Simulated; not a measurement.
In r²SCAN (plane waves, PAW), Ca in the fcc (Cu type) structure (Fm-3m) relaxes to a = 5.567 Å. Ca has 12 nearest neighbours from 3.94 Å (cuboctahedral).

Electronic character: metallic (no gap).

An equation-of-state fit gives a bulk modulus of 17.9 GPa. The relaxed-ion elastic constants in GPa are C11 = 22.6, C12 = 15.6, C44 = 17.5. The elastic constants imply a Debye temperature near 232 K. The phonon dispersion is stable (no imaginary branch).

Measured, for comparison: a (Å) 5.553 [static lattice; 0 K; as given in Gábor I. Csonka, John P. Perdew, Adrienn Ruzsinszky et al., Physical Review B (2009), arXiv:0903.4037] against 5.567; B₀ (GPa) 18.6 [static lattice; 0 K; sources disagree; as given in H. Levämäki, M. P. J. Punkkinen, K. Kokko et al., Physical Review B (2014), arXiv:1402.3671] against 17.9; C44 (GPa) 16.0 [temperature not stated; as given in Travis E. Jones, Mark E. Eberhart, Dennis P. Clougherty, Physical Review Letters (2010), arXiv:1012.0803] against 17.5. The calculation is for a static lattice.

The r²SCAN relaxation kept the symmetry of its start. As this level gives no gap, shear constants depend on the k-mesh and smearing (Fermi–Dirac, 0.1 eV here). As this level gives no gap, phonon frequencies hold no LO–TO term and depend on the k-mesh and smearing (Fermi–Dirac, 0.1 eV here).

Potentials: the later of the program's two PAW sets.
